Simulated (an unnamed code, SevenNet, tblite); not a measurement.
## How well does each level of theory give the lattice constant a of wurtzite InN?

Reference value: 3.537 Å (measured, room temperature, no zero-point or thermal correction, our sources range from 3.533 to 3.545; as tabulated in Lucero et al. (2012), arXiv:1111.4515).

| level (code) | value (Å) | difference (%) |
|---|---|---|
| GFN2-xTB (tblite) | 3.417 | -3.39 |
| SevenNet-0 | 3.577 | +1.13 |
| LDA (unnamed code) | 3.503 | -0.96 |
| PBE (unnamed code) | 3.580 | +1.22 |
| PBE+SOC (unnamed code) | 3.579 | +1.19 |
| revPBE (unnamed code) | 3.602 | +1.84 |
| PBE-D3(BJ) (unnamed code) | 3.555 | +0.51 |
| PBE-D4 (unnamed code) | 3.550 | +0.37 |
| r²SCAN (unnamed code) | 3.547 | +0.28 |
| HSE06-D3(BJ) (unnamed code) | 3.510 | -0.76 |
| PBE0 (unnamed code) | 3.536 | -0.03 |
| Hartree–Fock (unnamed code) | 3.545 | +0.23 |

The reference is not for a static lattice or low temperature, so close values are not ranked against it. Off by more than 1.25 %, or 1.75 % on the side where a correction would as a rule narrow the miss (bounds picked here): GFN2-xTB (-3.39 %), revPBE (+1.84 %).

The measured value isn't corrected to a static lattice, so vibrations enter the comparison.  GFN2-xTB: the method was fitted mainly to molecules. GFN2-xTB: the run uses a supercell at the zone centre in place of a k mesh. Cutoffs and k meshes differ between the levels. The unnamed code's density-functional and Hartree–Fock values are scalar-relativistic unless marked +SOC, with PAW data made under PBE.

Machine-learned potentials (SevenNet-0) are trained on DFT data: a solid inside that data is no test of them.

Differences are worked out from the printed values.

The unnamed code is a first-principles code.
